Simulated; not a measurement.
According to the unnamed program at the PBE level (PAW), MoSe₂ in the hexagonal phase (P6_3/mmc; Mo on 2c, Se on 4f) relaxes to a = 3.320 Å, c = 15.131 Å. Mo has 6 nearest neighbours from 2.54 Å (trigonal prismatic); Se has 3 nearest neighbours from 2.54 Å (trigonal pyramidal). Against the elements it lies at -0.68 eV/atom, with no fitted shifts.

It is gapped at this level: 1.41 eV (smallest direct gap 1.43 eV). The valence maximum lies at K and the conduction minimum on the K–Γ line, 46 % of the way from K (6 equivalent valleys).

Measured, for comparison: gap (eV) 1.09 [bulk 2H; room temperature; as given in Carlos M. O. Bastos, Rafael Besse, Juarez L. F. Da Silva et al., Physical Review Materials (2019), arXiv:1903.08112] against 1.41 (no spin–orbit coupling); a (Å) 3.289 [room temperature; 300 K; as given in arXiv:1605.07067] against 3.320; c (Å) 12.927 [room temperature; 300 K; as given in arXiv:1605.07067] against 15.131 (so far off that another phase or state, or a fault of the measured value, is possible). The calculation is for a static lattice.

Symmetry was held in the PBE relaxation. No spin polarisation was allowed. The volume lies over 15 % above that of the usual cell of this phase: another minimum, or an error of the functional. A crystal of weakly bound layers computed without a dispersion correction: the cell and the soft elastic constants depend strongly on that. The references are the lowest solids computed at this level, not always the standard phases. Spin–orbit coupling is left out wherever it is not named.

Potentials: the earlier of the program's two PAW sets.
